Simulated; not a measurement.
# SiN2H (doublet): one geometry, many settings

What do other methods and options give for SiN2H (doublet) at this geometry, and how long do they take?

The runs use an electronic-structure code, Gaussian basis; the settings change from run to run.

16 further runs of the same task are left out: 8 that didn't finish, 8 set aside as unsound or not needed. Runs told in other sessions of the task aren't counted.

## (1) The system

The geometry is a PBE0/def2-TZVP stationary point (not a proven minimum).

4 atoms, charge 0, spin multiplicity 2.

Atoms are counted from 1 here; the program's logs count them from 0.

Bond lengths: N1–N2 1.251 Å, N1–H4 1.031 Å, N2–Si3 1.603 Å. Angles: N2–N1–H4 109.6°, N1–N2–Si3 173.5°.

## (2) HF (ROHF)/STO-3G

Contents of in.yaml:

```yaml
crystal:
  periodic: [false, false, false]
  atoms:
    - {symbol: N, position_ang: [0.000005, -0.302572, 0.908543]}
    - {symbol: N, position_ang: [-0.000014, -0.160541, -0.334175]}
    - {symbol: Si, position_ang: [0.000002, -0.160128, -1.936811]}
    - {symbol: H, position_ang: [0.000007, 0.623240, 1.362442]}
basis:
  gaussian: {orbitals: STO-3G}
magnetization: {spin_polarized: false, initial_magnetization: 1}
hamiltonian: {xc: hf}
output: {orbitals: {seedname: orbitals}}
```

Started as:

```console
> dft run in.yaml --threads 1 --pin off --events-out ev --progress --plain --max-ram 2393MiB
```

The program printed:

```text
Functional definition: HF
  name "HF"
  cite "Fock, Z. Phys. 61, 126 (1930) doi:10.1007/BF01340294"
  parent pbe
  exchange = exact_x
  correlation = 0
244 factors; integrals over basis functions are off by at most 2.9e-5 eV
mean field evaluation 1: about -10707.5310 eV, gradient 1.5e1 eV
mean field evaluation 2: about -10707.6334 eV, gradient 1.5e1 eV
mean field evaluation 4: about -10708.7244 eV, gradient 1.4e0 eV
mean field evaluation 8: about -10708.7975 eV, gradient 5.0e-1 eV
mean field evaluation 16: about -10708.8203 eV, gradient 1.9e-5 eV
mean field -10708.82031792 eV, -393.5418879844 hartree, gradient 1.9e-5 eV, S^2 0.750000; 0 other end points of the search recorded, 0 dependent functions left out
reference -10708.82031792 eV, -393.5418879844 hartree; 15, 14 occupied and 5, 6 virtual orbitals, 244 factors
Total energy: -10708.82031792 eV, -393.5418879844 hartree
```

It took 0.09 s on 1 thread of Arm Neoverse V2, shared host.

## (3) MP2 on ROHF/cc-pVDZ

Changes to in.yaml since step 2:

```diff
@@ -8,5 +8,4 @@
 basis:
-  gaussian: {orbitals: STO-3G}
+  gaussian: {orbitals: cc-pVDZ}
 magnetization: {spin_polarized: false, initial_magnetization: 1}
-hamiltonian: {xc: hf}
-output: {orbitals: {seedname: orbitals}}
+correlation: {method: mp2, electrons: outside_noble_gas}
```

Launched as before.

The program printed:

```text
Functional definition: HF
  name "HF"
  cite "Fock, Z. Phys. 61, 126 (1930) doi:10.1007/BF01340294"
  parent pbe
  exchange = exact_x
  correlation = 0
501 factors; integrals over basis functions are off by at most 1.5e-3 eV
mean field evaluation 1: about -10836.6870 eV, gradient 2.4e1 eV
mean field evaluation 2: about -10836.7886 eV, gradient 2.4e1 eV
mean field evaluation 4: about -10838.6227 eV, gradient 3.3e0 eV
mean field evaluation 8: about -10838.6932 eV, gradient 6.7e-1 eV
mean field evaluation 16: about -10838.7356 eV, gradient 3.6e-3 eV
mean field evaluation 32: about -10836.9400 eV, gradient 2.5e0 eV
mean field -10838.73560366 eV, -398.3161866755 hartree, gradient 1.4e-6 eV, S^2 0.750000; 4 other end points of the search recorded, 0 dependent functions left out
mean field evaluation 64: about -10839.1987 eV, gradient 7.2e-2 eV
mean field evaluation 96: about -10838.8832 eV, gradient 4.1e0 eV
7 core orbitals not correlated: weight in the atoms' cores, before any rotation towards them, 1.000 or more for the frozen orbitals, at most 0.000 for the correlated occupied ones
reference -10838.73560366 eV, -398.3161866755 hartree; 8, 7 occupied and 36, 37 virtual orbitals, 501 factors
second order -10.98764675 eV of doubles, -0.13411653 eV of singles
Total energy: -10849.85736694 eV, -398.7249039375 hartree
```

It took 1.3 s on 1 thread of Arm Neoverse V2, shared host.

## (4) CCSD(T)/cc-pVDZ

Changes to in.yaml since step 3:

```diff
@@ -10,2 +10,5 @@
 magnetization: {spin_polarized: false, initial_magnetization: 1}
-correlation: {method: mp2, electrons: outside_noble_gas}
+hamiltonian: {xc: {name: r2SCAN}}
+correlation: {method: ccsd_t, electrons: outside_noble_gas}
+scf: {lower_state_search: off}
+output: {forces: true}
```

Launched as before.

The program printed:

```text
Functional definition: r2SCAN
  name "r2SCAN"
  cite "Furness, Kaplan, Ning, Perdew & Sun, J. Phys. Chem. Lett. 11, 8208 (2020) doi:10.1021/acs.jpclett.0c02405"
  cite "Furness, Kaplan, Ning, Perdew & Sun, J. Phys. Chem. Lett. 11, 9248 (2020) doi:10.1021/acs.jpclett.0c03077"
  parent r2scan
  parameter k0 = 0.174
  parameter k1 = 0.065
  parameter a1 = 4.9479
  exchange = r2scan_x(k0 = k0, k1 = k1, a1 = a1)
  correlation = r2scan_c
these checks for a lower state are left out or cut short: starts, cluster_reference, orbital_swaps, neighbouring_geometries, increment
501 factors; integrals over basis functions are off by at most 1.5e-3 eV
mean field evaluation 1: about -10861.3115 eV, gradient 5.3e1 eV
mean field evaluation 2: about -10861.3081 eV, gradient 5.3e1 eV
mean field evaluation 4: about -10867.5933 eV, gradient 1.9e1 eV
mean field evaluation 8: about -10869.0654 eV, gradient 5.9e-1 eV
mean field evaluation 16: about -10869.0675 eV, gradient 6.7e-5 eV
mean field -10869.06753902 eV, -399.4308647403 hartree, gradient 2.3e-6 eV, S^2 0.750000; 0 other end points of the search recorded, 0 dependent functions left out
7 core orbitals not correlated: weight in the atoms' cores, before any rotation towards them, 1.000 or more for the frozen orbitals, at most 0.000 for the correlated occupied ones
reference -10838.14161001 eV, -398.2943578118 hartree; 8, 7 occupied and 36, 37 virtual orbitals, 501 factors
second order -11.89030985 eV of doubles, -0.49020113 eV of singles
cycle   1  -11.42814571 eV  change    9.5e-1 eV  update   1.6e-1
cycle   2  -11.94914048 eV  change   -5.2e-1 eV  update   8.8e-2
cycle   3  -12.12384911 eV  change   -1.7e-1 eV  update   1.9e-2
cycle   4  -12.14316044 eV  change   -1.9e-2 eV  update   8.5e-3
cycle   5  -12.14771862 eV  change   -4.6e-3 eV  update   4.0e-3
cycle   6  -12.14987057 eV  change   -2.2e-3 eV  update   2.0e-3
cycle   7  -12.14938634 eV  change    4.8e-4 eV  update   1.0e-3
cycle   8  -12.14989991 eV  change   -5.1e-4 eV  update   4.9e-4
cycle   9  -12.14988939 eV  change    1.1e-5 eV  update   2.2e-4
cycle  10  -12.14977373 eV  change    1.2e-4 eV  update   1.1e-4
cycle  11  -12.14981104 eV  change   -3.7e-5 eV  update   5.3e-5
cycle  12  -12.14976676 eV  change    4.4e-5 eV  update   2.3e-5
cycle  13  -12.14978563 eV  change   -1.9e-5 eV  update   9.5e-6
cycle  14  -12.14978751 eV  change   -1.9e-6 eV  update   4.3e-6
cycle  15  -12.14978494 eV  change    2.6e-6 eV  update   1.2e-6
cycle  16  -12.14978542 eV  change   -4.8e-7 eV  update   4.9e-7
perturbative correction -0.59269204 eV, -0.0217810309 hartree
the calculation of the forces begins
Total energy: -10850.88408748 eV, -398.7626352216 hartree
Atom 0 at     0.000005    -0.302572     0.908543 Å, force    -0.000010    -0.734789     1.536771 eV/Å
Atom 1 at    -0.000014    -0.160541    -0.334175 Å, force     0.000033     0.243560     0.218066 eV/Å
Atom 2 at     0.000002    -0.160128    -1.936811 Å, force    -0.000016     0.012127    -1.881568 eV/Å
Atom 3 at     0.000007     0.623240     1.362442 Å, force    -0.000007     0.479103     0.126730 eV/Å
Dipole moment:     0.000003     0.273383     0.007317 e Å
Checks for a lower state left out: starts, cluster_reference, orbital_swaps, neighbouring_geometries, increment
```

Wall time 12 s (1 thread of Arm Neoverse V2, shared host).

From the report: correlation -12.7425 eV; T1 0.023; largest double amplitude 0.09. The orbitals are Kohn-Sham ones, so correlation energy and T1 don't compare with those on Hartree-Fock orbitals.

## (5) BCCD on ROHF/cc-pVDZ

Changes to in.yaml since step 4:

```diff
@@ -10,5 +10,3 @@
 magnetization: {spin_polarized: false, initial_magnetization: 1}
-hamiltonian: {xc: {name: r2SCAN}}
-correlation: {method: ccsd_t, electrons: outside_noble_gas}
-scf: {lower_state_search: off}
+correlation: {method: bccd, electrons: outside_noble_gas}
 output: {forces: true}
```

Same command.

The program printed:

```text
Functional definition: HF
  name "HF"
  cite "Fock, Z. Phys. 61, 126 (1930) doi:10.1007/BF01340294"
  parent pbe
  exchange = exact_x
  correlation = 0
501 factors; integrals over basis functions are off by at most 1.5e-3 eV
mean field evaluation 1: about -10836.6870 eV, gradient 2.4e1 eV
mean field evaluation 2: about -10836.7886 eV, gradient 2.4e1 eV
mean field evaluation 4: about -10838.6227 eV, gradient 3.3e0 eV
mean field evaluation 8: about -10838.6932 eV, gradient 6.7e-1 eV
mean field evaluation 16: about -10838.7356 eV, gradient 3.6e-3 eV
mean field evaluation 32: about -10833.7924 eV, gradient 2.5e1 eV
mean field evaluation 64: about -10832.8371 eV, gradient 2.4e1 eV
mean field evaluation 96: about -10836.9945 eV, gradient 1.0e-3 eV
mean field evaluation 128: about -10830.3156 eV, gradient 3.8e-2 eV
mean field evaluation 160: about -10836.9916 eV, gradient 2.7e-1 eV
mean field evaluation 192: about -10836.8851 eV, gradient 5.6e-1 eV
mean field -10838.73560366 eV, -398.3161866755 hartree, gradient 1.4e-6 eV, S^2 0.750000; 6 other end points of the search recorded, 0 dependent functions left out
mean field evaluation 224: about -10839.1959 eV, gradient 2.2e-1 eV
mean field evaluation 256: about -10838.9968 eV, gradient 8.0e-1 eV
determinant -10838.73560366 eV, -398.3161866755 hartree, with singles and doubles -10850.39626432 eV, -398.7447080510 hartree
determinant -10836.99451586 eV, -398.2522028792 hartree, with singles and doubles -10848.81756863 eV, -398.6866920547 hartree
determinant -10836.45943648 eV, -398.2325390746 hartree, with singles and doubles -10847.67345859 eV, -398.6446467860 hartree
7 core orbitals not correlated: weight in the atoms' cores, before any rotation towards them, 1.000 or more for the frozen orbitals, at most 0.000 for the correlated occupied ones
reference -10838.73560366 eV, -398.3161866755 hartree; 8, 7 occupied and 36, 37 virtual orbitals, 501 factors
second order -10.98764675 eV of doubles, -0.13411653 eV of singles
cycle   1  -11.60332992 eV  change    5.7e-2 eV  update   3.9e-2
cycle   2  -11.63960719 eV  change   -3.6e-2 eV  update   1.8e-2
cycle   3  -11.64790937 eV  change   -8.3e-3 eV  update   9.2e-3
cycle   4  -11.63595848 eV  change    1.2e-2 eV  update   5.8e-3
cycle   5  -11.63857849 eV  change   -2.6e-3 eV  update   3.9e-3
cycle   6  -11.63882289 eV  change   -2.4e-4 eV  update   1.9e-3
cycle   7  -11.63848623 eV  change    3.4e-4 eV  update   8.0e-4
cycle   8  -11.63858334 eV  change   -9.7e-5 eV  update   3.5e-4
cycle   9  -11.63860167 eV  change   -1.8e-5 eV  update   1.5e-4
cycle  10  -11.63860657 eV  change   -4.9e-6 eV  update   8.0e-5
cycle  11  -11.63861212 eV  change   -5.5e-6 eV  update   5.2e-5
cycle  12  -11.63861174 eV  change    3.8e-7 eV  update   3.0e-5
cycle  13  -11.63861250 eV  change   -7.6e-7 eV  update   1.4e-5
cycle  14  -11.63860680 eV  change    5.7e-6 eV  update   6.5e-6
cycle  15  -11.63860743 eV  change   -6.4e-7 eV  update   3.3e-6
cycle  16  -11.63860673 eV  change    7.0e-7 eV  update   1.3e-6
cycle  17  -11.63860634 eV  change    3.9e-7 eV  update   7.4e-7
WARN: the results are in doubt because among natural orbitals full CI differs from the method by -0.096 eV
the calculation of the forces begins
Total energy: -10850.37420999 eV, -398.7438975695 hartree
Atom 0 at     0.000005    -0.302572     0.908543 Å, force    -0.000015    -0.650468     1.335323 eV/Å
Atom 1 at    -0.000014    -0.160541    -0.334175 Å, force     0.000046     0.223380    -0.114574 eV/Å
Atom 2 at     0.000002    -0.160128    -1.936811 Å, force    -0.000023     0.018069    -1.280497 eV/Å
Atom 3 at     0.000007     0.623240     1.362442 Å, force    -0.000007     0.409020     0.059749 eV/Å
Dipole moment:     0.000003     0.277038    -0.041219 e Å
In doubt: among natural orbitals full CI differs from the method by -0.096 eV
```

Run time: 9.5 s. Hardware: 1 thread of Arm Neoverse V2, shared host.

From the report: correlation -11.6386 eV; largest double amplitude 0.09. The program marks this result as in doubt; its last lines say why.

## (6) The runs in one table

 † marks a result that the program doubts.

| level | correlated | functions | energy (eV) | time |
| --- | --- | --- | --- | --- |
| HF (ROHF)/STO-3G |  | 20 | -10708.8203 | 0.09 s |
| MP2 on ROHF/cc-pVDZ | outside noble gas | 51 | -10849.8574 | 1.3 s |
| CCSD(T)/cc-pVDZ (on r2SCAN orbitals) | outside noble gas | 51 | -10850.8841 | 12 s |
| BCCD on ROHF/cc-pVDZ † | outside noble gas | 51 | -10850.3742 | 9.5 s |

## (7) Summary of results

| quantity | value |
| --- | --- |
| runs | 4 |
| quickest | HF (ROHF)/STO-3G, 0.09 s |
| slowest | CCSD(T)/cc-pVDZ (on r2SCAN orbitals), 12 s |

**Reading.** Total energies in different bases, with other cores or another treatment of relativity can't be set against each other. CCSD(T)/cc-pVDZ (on r2SCAN orbitals) took 128 times as long as HF (ROHF)/STO-3G; the jobs differ in more than the method.
